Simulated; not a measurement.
Problem. PbF2 (fluorite, space group No. 225) is relaxed with r²SCAN+D4 (plane waves, PAW). What lattice parameters of the conventional cell result?

Solution. a = 5.945 Å.

Problem. Is it a metal or does it have a gap at this level?

Solution. A gap of 4.93 eV, indirect.

Measured, for comparison: a (Å) 5.940 [temperature not stated; as given in E. Cadelano, G. Cappellini, The European Physical Journal B (2011), arXiv:1107.5962] against 5.945. The calculation is for a static lattice.

Space group Fm-3m (fluorite). The cell was relaxed with r²SCAN+D4 under the symmetry of its start; phonons on a q-mesh show no instability. Spin–orbit coupling is left out wherever it is not named.

Potentials: the later of the program's two PAW sets.
